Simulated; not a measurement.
A calculation on rock-salt SrSe returned lattice constant a 6.122 Å, bulk modulus 50.0 GPa.

For reference: lattice constant a 6.234 Å (measured, room temperature, not corrected to a static lattice; as tabulated in Lucero et al. (2012), arXiv:1111.4515).

Which level of theory produced these numbers?
A. LDA
B. PBE0
C. r²SCAN
D. Hartree–Fock

A, LDA

The others give: Hartree–Fock 6.473 Å, 39.3 GPa; r²SCAN 6.274 Å, 44.8 GPa; PBE0 6.269 Å, 44.0 GPa.

Unless a cell is named, each level is at its own relaxed cell (Hartree–Fock 33.90, LDA 28.68, PBE0 30.80, r²SCAN 30.86 Å³/atom).

Caveats: Hartree–Fock's cell is over a tenth larger in volume than the measured one, in the same rock-salt structure, as the method leaves out electron correlation. The program's density-functional and Hartree–Fock values are scalar-relativistic unless marked +SOC, with PAW data made under PBE.
